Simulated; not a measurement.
**B₂H₂ (triplet): one geometry, many settings at scale of all distances = 2.375**

What do other methods and options give for B₂H₂ (triplet) at this geometry, and how long do they take?

Computed with an electronic-structure code, Gaussian basis. Level: the settings change from run to run.

19 further runs of the same task are left out: 2 for a mislabelled method, 13 that didn't finish, 4 set aside as unsound or not needed.

## 1. The system

The geometry derives from a PBE0/def2-TZVP stationary point (not a proven minimum). All distances are scaled together.

4 atoms, charge 0, spin multiplicity 3.

Atoms are counted from 1 here; the program's logs count them from 0.

No contacts short enough for the rule that draws bonds.

Coordinates:

| atom | x (Å) | y (Å) | z (Å) |
| --- | --- | --- | --- |
| B1 | 0.0000 | 0.0000 | 1.6046 |
| B2 | 0.0000 | 0.0000 | -2.1600 |
| H3 | 0.0000 | 2.4887 | 2.9782 |
| H4 | 0.0000 | -2.4887 | 2.9782 |

## 2. NEVPT2(6,4)/cc-pVDZ

Input file in.yaml:

```yaml
crystal:
  periodic: [false, false, false]
  atoms:
    - {symbol: B, position_ang: [0.000000, 0.000000, 1.604616]}
    - {symbol: B, position_ang: [0.000000, 0.000000, -2.159953]}
    - {symbol: H, position_ang: [0.000000, 2.488686, 2.978226]}
    - {symbol: H, position_ang: [0.000000, -2.488686, 2.978226]}
basis:
  gaussian: {orbitals: cc-pVDZ, fitting: {mean_field: def2-universal-jkfit}}
magnetization: {spin_polarized: false, initial_magnetization: 2}
correlation: {method: sc_nevpt2, electrons: valence, active_space: {window: {electrons: 6, orbitals: 4}, states: [{multiplicity: 3, weights: [1, 0.5, 1]}]}}
scf: {lower_state_search: full}
output: {forces: true}
```

On the command line:

```
> dft run in.yaml --threads 1 --pin off --events-out ev --progress --plain --max-ram 2393MiB
```

The program printed, cut to the lines that bear on the results:

```text
Functional definition: HF
  name "HF"
  cite "Fock, Z. Phys. 61, 126 (1930) doi:10.1007/BF01340294"
  parent pbe
[...]
186 factors; integrals over basis functions are off by at most 6.6e-1 eV
[...]
mean field -1360.17537617 eV, -49.9855231144 hartree, gradient 1.7e-6 eV, S^2 2.000000; 24 other end points of the search recorded, 0 dependent functions left out
reference -1359.03963792 eV, -49.9437855033 hartree; 7, 5 occupied and 31, 33 virtual orbitals, 186 factors
state -1358.57053925 eV, -49.9265464451 hartree
state -1357.52124015 eV, -49.8879854145 hartree
state -1356.73775665 eV, -49.8591929269 hartree
state -1358.57053925 eV, -49.9265464451 hartree; corrected -1362.22242931 eV, -50.0607509298 hartree
state -1357.52124015 eV, -49.8879854145 hartree; corrected -1361.72199464 eV, -50.0423602946 hartree
state -1356.73775665 eV, -49.8591929269 hartree; corrected -1360.52307797 eV, -49.9983009198 hartree
WARN: 1 active orbitals are nearly empty or full. The corrections depend on them more than the energy does, and are more stable in an active space without them
[...]
WARN: the results are in doubt because close orbitals or states may skew the forces
Total energy: -1361.44260184 eV, -50.0320927988 hartree
Atom 0 at     0.000000     0.000000     1.604616 Å, force     0.000000    -0.000000    -0.162608 eV/Å
Atom 1 at     0.000000     0.000000    -2.159953 Å, force     0.000000     0.000000     0.677675 eV/Å
Atom 2 at     0.000000     2.488686     2.978226 Å, force    -0.000000    -0.568421    -0.257534 eV/Å
Atom 3 at     0.000000    -2.488686     2.978226 Å, force    -0.000000     0.568421    -0.257534 eV/Å
Dipole moment:    -0.000000     0.000000    -0.308341 e Å
In doubt: close orbitals or states may skew the forces
```

Run time: 1.7 s. Hardware: 1 thread of Arm Neoverse V1, shared host.

From the report: 6 determinants; active occupations (of the averaged states) 2.00, 1.40, 1.40, 1.20. Mind the lines of doubt at the end of the log.

## 3. CCSDT/6-31G

Input file in.yaml:

```yaml
crystal:
  periodic: [false, false, false]
  atoms:
    - {symbol: B, position_ang: [0.000000, 0.000000, 1.604616]}
    - {symbol: B, position_ang: [0.000000, 0.000000, -2.159953]}
    - {symbol: H, position_ang: [0.000000, 2.488686, 2.978226]}
    - {symbol: H, position_ang: [0.000000, -2.488686, 2.978226]}
basis:
  gaussian: {orbitals: 6-31G, point_charges: [{charge: -0.50, position_ang: [4.369, 0.540, 0.485]}]}
magnetization: {spin_polarized: true, initial_magnetization: 2}
hamiltonian: {xc: {name: PBE0}}
correlation: {method: ccsdt, electrons: outside_noble_gas}
accuracy: high
scf: {lower_state_search: full}
```

Launched as before.

The program printed, cut to the lines that bear on the results:

```text
Functional definition: PBE0
  name "PBE0"
  cite "Adamo & Barone, J. Chem. Phys. 110, 6158 (1999) doi:10.1063/1.478522"
  cite "Perdew, Burke & Ernzerhof, Phys. Rev. Lett. 77, 3865 (1996) doi:10.1103/PhysRevLett.77.3865"
  parent pbe
[...]
505 factors; integrals over basis functions are off by at most 4.4e-9 eV
[...]
mean field -1366.95974205 eV, -50.2348439617 hartree, gradient 9.9e-8 eV, S^2 2.677227; 15 other end points of the search recorded, 0 dependent functions left out
2 core orbitals not correlated: weight in the atoms' cores, before any rotation towards them, 1.000 or more for the frozen orbitals, at most 0.000 for the correlated occupied ones
reference -1361.29807441 eV, -50.0267815138 hartree; 5, 3 occupied and 15, 17 virtual orbitals, 505 factors
second order -1.49820663 eV of doubles, -0.20107192 eV of singles
cycle   1  -2.29234542 eV  change   -5.9e-1 eV  update   9.3e-2
[...]
cycle 234  -3.05483919 eV  change  -6.0e-11 eV  update  9.3e-10
Total energy: -1364.35291360 eV, -50.1390447833 hartree
```

Wall time 34 s (1 thread of Arm Neoverse V1, shared host).

From the report: ⟨S²⟩ of the determinant 2.677 (pure triplet: 2.00); correlation -3.0548 eV; T1 0.057; largest double amplitude 0.32. The determinant is far from a pure spin state, so its energy mixes those of several spin states (harmless only where they are near-degenerate, as at dissociation). The orbitals are Kohn-Sham ones, so correlation energy and T1 don't compare with those on Hartree-Fock orbitals.

## 4. CCSDT(Q)/B/STO-3G

Input file in.yaml:

```yaml
crystal:
  periodic: [false, false, false]
  atoms:
    - {symbol: B, position_ang: [0.000000, 0.000000, 1.604616]}
    - {symbol: B, position_ang: [0.000000, 0.000000, -2.159953]}
    - {symbol: H, position_ang: [0.000000, 2.488686, 2.978226]}
    - {symbol: H, position_ang: [0.000000, -2.488686, 2.978226]}
basis:
  gaussian: {orbitals: STO-3G}
magnetization: {spin_polarized: false, initial_magnetization: 2}
hamiltonian: {xc: {name: PBE}}
correlation: {method: ccsdt_q_b, electrons: all}
scf: {omitted_lower_state_checks: [cluster_reference]}
output: {forces: true}
```

Launched as before.

The program printed, cut to the lines that bear on the results:

```text
Functional definition: PBE
  name "PBE"
  cite "Perdew, Burke & Ernzerhof, Phys. Rev. Lett. 77, 3865 (1996) doi:10.1103/PhysRevLett.77.3865"
  parent pbe
[...]
170 factors; integrals over basis functions are off by at most 2.1e-8 eV
[...]
mean field -1343.56527067 eV, -49.3751129958 hartree, gradient 1.6e-6 eV, S^2 2.000000; 15 other end points of the search recorded, 0 dependent functions left out
reference -1334.64740215 eV, -49.0473873725 hartree; 7, 5 occupied and 5, 7 virtual orbitals, 170 factors
second order -3.89289544 eV of doubles, -0.76169721 eV of singles
cycle   1  -3.64102268 eV  change    -1.4e0 eV  update   1.6e-1
[...]
cycle 274  -7.40880167 eV  change    2.3e-9 eV  update   1.2e-8
perturbative correction 0.00024018 eV, 0.0000088264 hartree
WARN: these amplitudes may be one of several solutions (largest doubles amplitude 0.74, level shift 10.60 eV)
[...]
the multipliers restart with 30 DIIS vectors
[...]
WARN: the results are in doubt because the forces break the atoms' symmetry
Total energy: -1342.05596364 eV, -49.3196469854 hartree
Atom 0 at     0.000000     0.000000     1.604616 Å, force    -0.000000     0.112228     0.355955 eV/Å
Atom 1 at     0.000000     0.000000    -2.159953 Å, force    -0.000000     0.000675     0.026043 eV/Å
Atom 2 at     0.000000     2.488686     2.978226 Å, force     0.000000    -0.353731    -0.222668 eV/Å
Atom 3 at     0.000000    -2.488686     2.978226 Å, force     0.000000     0.240827    -0.159330 eV/Å
Dipole moment:    -0.000000    -0.004197    -0.046956 e Å
In doubt: the forces break the atoms' symmetry
Checks for a lower state left out: cluster_reference
```

It took 55 s on 1 thread of Arm Neoverse V1, shared host; peak memory 0.27 GiB.

From the report: correlation -7.4086 eV; T1 0.107; largest double amplitude 0.74. The orbitals are Kohn-Sham ones, so correlation energy and T1 don't compare with those on Hartree-Fock orbitals. The program marks this result as in doubt; its last lines say why.

## 5. CCSD on UHF/cc-pVDZ

in.yaml, as its differences from that of step 4:

```diff
@@ -8,6 +8,5 @@
 basis:
-  gaussian: {orbitals: STO-3G}
-magnetization: {spin_polarized: false, initial_magnetization: 2}
-hamiltonian: {xc: {name: PBE}}
-correlation: {method: ccsdt_q_b, electrons: all}
+  gaussian: {orbitals: cc-pVDZ, point_charges: [{charge: 1.00, position_ang: [4.413, -0.031, 0.370]}]}
+magnetization: {spin_polarized: true, initial_magnetization: 2}
+correlation: {method: ccsd, electrons: outside_noble_gas}
 scf: {omitted_lower_state_checks: [cluster_reference]}
```

Same command.

The program printed, cut to the lines that bear on the results:

```text
Functional definition: HF
  name "HF"
  cite "Fock, Z. Phys. 61, 126 (1930) doi:10.1007/BF01340294"
  parent pbe
[...]
352 factors; integrals over basis functions are off by at most 4.1e-4 eV
[...]
mean field -1362.36335223 eV, -50.0659297514 hartree, gradient 8.6e-6 eV, S^2 3.018408; 15 other end points of the search recorded, 0 dependent functions left out
2 core orbitals not correlated: weight in the atoms' cores, before any rotation towards them, 1.000 or more for the frozen orbitals, at most 0.000 for the correlated occupied ones
reference -1362.36335223 eV, -50.0659297514 hartree; 5, 3 occupied and 31, 33 virtual orbitals, 352 factors
second order -2.02167849 eV of doubles, -0.00000000 eV of singles
cycle   1  -2.71466608 eV  change   -6.9e-1 eV  update   8.7e-2
[...]
cycle   9  -3.22051143 eV  change   -8.0e-9 eV  update   2.3e-8
[...]
Total energy: -1365.58386366 eV, -50.1842813636 hartree
Atom 0 at     0.000000     0.000000     1.604616 Å, force     0.107704    -0.000956    -0.034250 eV/Å
Atom 1 at     0.000000     0.000000    -2.159953 Å, force     0.029956    -0.000272     0.025170 eV/Å
Atom 2 at     0.000000     2.488686     2.978226 Å, force     0.001090    -0.008235    -0.002466 eV/Å
Atom 3 at     0.000000    -2.488686     2.978226 Å, force     0.000587     0.008200    -0.002405 eV/Å
Dipole moment:    -0.154083     0.001175    -0.020271 e Å
Checks for a lower state left out: cluster_reference
```

Wall time 8 s (1 thread of Arm Neoverse V1, shared host).

From the report: ⟨S²⟩ of the determinant 3.018 (pure triplet: 2.00); correlation -3.2205 eV; T1 0.017; largest double amplitude 0.10. The determinant is far from a pure spin state, so its energy mixes those of several spin states (harmless only where they are near-degenerate, as at dissociation).

## 6. CISDT/6-31G

Input file in.yaml:

```yaml
crystal:
  periodic: [false, false, false]
  atoms:
    - {symbol: B, position_ang: [0.000000, 0.000000, 1.604616]}
    - {symbol: B, position_ang: [0.000000, 0.000000, -2.159953]}
    - {symbol: H, position_ang: [0.000000, 2.488686, 2.978226]}
    - {symbol: H, position_ang: [0.000000, -2.488686, 2.978226]}
basis:
  gaussian: {orbitals: 6-31G}
magnetization: {spin_polarized: false, initial_magnetization: 2}
correlation: {active_space: {ras: {orbitals: [3, 2, 15], electrons: 8, max_holes: 3, max_particles: 3}, fixed_orbitals: true}}
accuracy: high
```

The command is unchanged.

The program printed, cut to the lines that bear on the results:

```text
Functional definition: HF
  name "HF"
  cite "Fock, Z. Phys. 61, 126 (1930) doi:10.1007/BF01340294"
  parent pbe
[...]
505 factors; integrals over basis functions are off by at most 5.0e-9 eV
[...]
mean field -1359.61448460 eV, -49.9649107292 hartree, gradient 1.6e-8 eV, S^2 2.000000; 20 other end points of the search recorded, 0 dependent functions left out
reference -1359.61448460 eV, -49.9649107292 hartree; 7, 5 occupied and 15, 17 virtual orbitals, 505 factors
state -1363.78648116 eV, -50.1182287751 hartree
Total energy: -1363.78648116 eV, -50.1182287751 hartree
```

Run time: 4.3 s. Hardware: 1 thread of Arm Neoverse V1, shared host.

From the report: 151,766 determinants.

## 7. CCSDT on ROHF/cc-pVDZ

in.yaml, as its differences from that of step 6:

```diff
@@ -8,5 +8,4 @@
 basis:
-  gaussian: {orbitals: 6-31G}
+  gaussian: {orbitals: cc-pVDZ}
 magnetization: {spin_polarized: false, initial_magnetization: 2}
-correlation: {active_space: {ras: {orbitals: [3, 2, 15], electrons: 8, max_holes: 3, max_particles: 3}, fixed_orbitals: true}}
-accuracy: high
+correlation: {method: ccsdt, electrons: outside_noble_gas}
```

Same command.

The program printed, cut to the lines that bear on the results:

```text
Functional definition: HF
  name "HF"
  cite "Fock, Z. Phys. 61, 126 (1930) doi:10.1007/BF01340294"
  parent pbe
[...]
652 factors; integrals over basis functions are off by at most 1.6e-7 eV
[...]
mean field -1360.17502595 eV, -49.9855102438 hartree, gradient 2.6e-6 eV, S^2 2.000000; 28 other end points of the search recorded, 0 dependent functions left out
[...]
determinant -1360.17502595 eV, -49.9855102438 hartree, with singles and doubles -1365.55347100 eV, -50.1831644537 hartree
determinant -1360.10878321 eV, -49.9830758682 hartree, with singles and doubles -1365.54489966 eV, -50.1828494628 hartree
determinant -1360.09212546 eV, -49.9824637070 hartree, with singles and doubles -1365.52805813 eV, -50.1822305480 hartree
determinant -1359.57347971 eV, -49.9634038274 hartree, with singles and doubles -1365.09816427 eV, -50.1664322402 hartree
[...]
determinant -1358.92217660 eV, -49.9394688797 hartree, with singles and doubles -1365.49769325 eV, -50.1811146592 hartree
determinant -1358.17547666 eV, -49.9120281629 hartree, with singles and doubles -1365.53910566 eV, -50.1826365375 hartree
determinant -1358.17547666 eV, -49.9120281629 hartree, with singles and doubles -1365.58026703 eV, -50.1841491896 hartree
unrestricted determinant -1362.23442590 eV, -50.0611917962 hartree, S^2 2.9124
2 core orbitals not correlated: weight in the atoms' cores, before any rotation towards them, 1.000 or more for the frozen orbitals, at most 0.000 for the correlated occupied ones
reference -1360.17502595 eV, -49.9855102438 hartree; 5, 3 occupied and 31, 33 virtual orbitals, 652 factors
second order -3.19566587 eV of doubles, -0.06104447 eV of singles
cycle   1  -4.16435620 eV  change    -1.0e0 eV  update   1.7e-1
[...]
cycle  10  -5.66590995 eV  change   -2.7e-7 eV  update   9.2e-7
WARN: these amplitudes may be one of several solutions (largest doubles amplitude 0.39, level shift 0.52 eV)
Total energy: -1365.84093589 eV, -50.1937285939 hartree
```

Wall time 50 s (1 thread of Arm Neoverse V1, shared host).

From the report: correlation -5.6659 eV; T1 0.130; largest double amplitude 0.39. The report flags that the cluster equations may have other roots.

## 8. CISD/def2-SVPD

in.yaml, as its differences from that of step 7:

```diff
@@ -8,4 +8,5 @@
 basis:
-  gaussian: {orbitals: cc-pVDZ}
+  gaussian: {orbitals: def2-SVPD}
 magnetization: {spin_polarized: false, initial_magnetization: 2}
-correlation: {method: ccsdt, electrons: outside_noble_gas}
+correlation: {active_space: {ras: {orbitals: [3, 2, 49], electrons: 8, max_holes: 2, max_particles: 2}, fixed_orbitals: true}}
+output: {forces: true}
```

Launched as before.

The program printed, cut to the lines that bear on the results:

```text
Functional definition: HF
  name "HF"
  cite "Fock, Z. Phys. 61, 126 (1930) doi:10.1007/BF01340294"
  parent pbe
[...]
556 factors; integrals over basis functions are off by at most 3.4e-4 eV
[...]
mean field -1358.59941250 eV, -49.9276075177 hartree, gradient 7.6e-6 eV, S^2 2.000000; 19 other end points of the search recorded, 0 dependent functions left out
reference -1358.59941250 eV, -49.9276075177 hartree; 7, 5 occupied and 49, 51 virtual orbitals, 556 factors
state -1363.28936748 eV, -50.0999601842 hartree
[...]
WARN: the results are in doubt because the forces break the atoms' symmetry
Total energy: -1363.28936748 eV, -50.0999601842 hartree
Atom 0 at     0.000000     0.000000     1.604616 Å, force    -0.000000     1.279396     0.676699 eV/Å
Atom 1 at     0.000000     0.000000    -2.159953 Å, force    -0.000000     0.013330     0.037197 eV/Å
Atom 2 at     0.000000     2.488686     2.978226 Å, force     0.000000    -1.275068    -0.723785 eV/Å
Atom 3 at     0.000000    -2.488686     2.978226 Å, force     0.000000    -0.017659     0.009889 eV/Å
Dipole moment:     0.000000    -0.362353    -0.276413 e Å
In doubt: the forces break the atoms' symmetry
```

Run time: 8 s. Hardware: 1 thread of Arm Neoverse V1, shared host; peak memory 0.33 GiB.

From the report: 111,698 determinants. The program marks this result as in doubt; its last lines say why.

## 9. CCSDT(Q)/B on UHF/6-31G

Input file in.yaml:

```yaml
crystal:
  periodic: [false, false, false]
  atoms:
    - {symbol: B, position_ang: [0.000000, 0.000000, 1.604616]}
    - {symbol: B, position_ang: [0.000000, 0.000000, -2.159953]}
    - {symbol: H, position_ang: [0.000000, 2.488686, 2.978226]}
    - {symbol: H, position_ang: [0.000000, -2.488686, 2.978226]}
basis:
  gaussian: {orbitals: 6-31G}
magnetization: {spin_polarized: true, initial_magnetization: 2}
correlation: {method: ccsdt_q_b, electrons: all, diis_vectors: 2}
```

Same command.

The program printed, cut to the lines that bear on the results:

```text
Functional definition: HF
  name "HF"
  cite "Fock, Z. Phys. 61, 126 (1930) doi:10.1007/BF01340294"
  parent pbe
[...]
483 factors; integrals over basis functions are off by at most 8.3e-8 eV
[...]
mean field -1361.66070616 eV, -50.0401079848 hartree, gradient 1.4e-6 eV, S^2 2.898752; 45 other end points of the search recorded, 0 dependent functions left out
determinant -1361.66070616 eV, -50.0401079848 hartree, with singles and doubles -1364.13397337 eV, -50.1309988781 hartree
determinant -1361.63524036 eV, -50.0391721338 hartree, with singles and doubles -1364.08376502 eV, -50.1291537553 hartree
determinant -1361.62430290 eV, -50.0387701896 hartree, with singles and doubles -1364.07303327 eV, -50.1287593706 hartree
determinant -1361.61884584 eV, -50.0385696462 hartree, with singles and doubles -1364.02858661 eV, -50.1271259861 hartree
[...]
determinant -1361.41962098 eV, -50.0312482675 hartree, with singles and doubles -1363.83864537 eV, -50.1201457745 hartree
determinant -1361.31750767 eV, -50.0274956728 hartree, with singles and doubles -1363.66185142 eV, -50.1136487166 hartree
determinant -1361.28329254 eV, -50.0262382899 hartree, with singles and doubles -1363.62733891 eV, -50.1123804052 hartree
determinant -1361.27284060 eV, -50.0258541882 hartree, with singles and doubles -1363.61790771 eV, -50.1120338149 hartree
determinant -1358.93126219 eV, -49.9398027687 hartree, with singles and doubles -1363.87310622 eV, -50.1214121874 hartree
reference -1361.66070616 eV, -50.0401079848 hartree; 7, 5 occupied and 15, 17 virtual orbitals, 483 factors
second order -1.37417855 eV of doubles, -0.00000000 eV of singles
cycle   1  -1.93050762 eV  change   -5.6e-1 eV  update   8.9e-2
[...]
cycle   7  -2.70912552 eV  change   -2.1e-7 eV  update   1.0e-6
perturbative correction -0.00355276 eV, -0.0001305615 hartree
Total energy: -1364.37338444 eV, -50.1397970728 hartree
```

Wall time 42 s (1 thread of Arm Neoverse V1, shared host).

From the report: ⟨S²⟩ of the determinant 2.899 (pure triplet: 2.00); correlation -2.7127 eV; T1 0.061; largest double amplitude 0.38. The determinant is far from a pure spin state, so its energy mixes those of several spin states (harmless only where they are near-degenerate, as at dissociation).

## 10. MP2 on ROHF/cc-pVDZ

in.yaml, as its differences from that of step 9:

```diff
@@ -8,4 +8,5 @@
 basis:
-  gaussian: {orbitals: 6-31G}
-magnetization: {spin_polarized: true, initial_magnetization: 2}
-correlation: {method: ccsdt_q_b, electrons: all, diis_vectors: 2}
+  gaussian: {orbitals: cc-pVDZ}
+magnetization: {spin_polarized: false, initial_magnetization: 2}
+correlation: {method: mp2, electrons: valence}
+accuracy: high
```

The command is unchanged.

The program printed, cut to the lines that bear on the results:

```text
Functional definition: HF
  name "HF"
  cite "Fock, Z. Phys. 61, 126 (1930) doi:10.1007/BF01340294"
  parent pbe
[...]
707 factors; integrals over basis functions are off by at most 2.4e-9 eV
[...]
mean field -1360.17502595 eV, -49.9855102441 hartree, gradient 1.9e-8 eV, S^2 2.000000; 19 other end points of the search recorded, 0 dependent functions left out
[...]
unrestricted determinant -1362.23442591 eV, -50.0611917966 hartree, S^2 2.9124
2 core orbitals not correlated: weight in the atoms' cores, before any rotation towards them, 1.000 or more for the frozen orbitals, at most 0.000 for the correlated occupied ones
reference -1360.17502595 eV, -49.9855102441 hartree; 5, 3 occupied and 31, 33 virtual orbitals, 707 factors
second order -3.19566587 eV of doubles, -0.06104446 eV of singles
Total energy: -1363.43173628 eV, -50.1051921411 hartree
```

Wall time 1.3 s (1 thread of Arm Neoverse V1, shared host).

## 11. The runs in one table

 † marks a result that the program doubts.

| level | correlated | functions | energy (eV) | time |
| --- | --- | --- | --- | --- |
| NEVPT2(6,4)/cc-pVDZ (mean of several states) † | valence | 38 | -1361.4426 | 1.7 s |
| CCSDT/6-31G (beside a point charge, on PBE0 orbitals) | outside noble gas | 22 | -1364.3529 | 34 s |
| CCSDT(Q)/B/STO-3G (on PBE orbitals) † | all | 12 | -1342.0560 | 55 s |
| CCSD on UHF/cc-pVDZ (beside a point charge) | outside noble gas | 38 | -1365.5839 | 8 s |
| CISDT/6-31G | outside noble gas | 22 | -1363.7865 | 4.3 s |
| CCSDT on ROHF/cc-pVDZ † | outside noble gas | 38 | -1365.8409 | 50 s |
| CISD/def2-SVPD † | valence | 56 | -1363.2894 | 8 s |
| CCSDT(Q)/B on UHF/6-31G | all | 22 | -1364.3734 | 42 s |
| MP2 on ROHF/cc-pVDZ | valence | 38 | -1363.4317 | 1.3 s |

## 12. Summary of results

| quantity | value |
| --- | --- |
| runs | 9 |
| quickest | MP2 on ROHF/cc-pVDZ, 1.3 s |
| slowest | CCSDT(Q)/B/STO-3G (on PBE orbitals) †, 55 s |

Total energies in different bases, with other cores or another treatment of relativity can't be set against each other. CCSDT(Q)/B/STO-3G (on PBE orbitals) † took 43 times as long as MP2 on ROHF/cc-pVDZ; the jobs differ in more than the method.
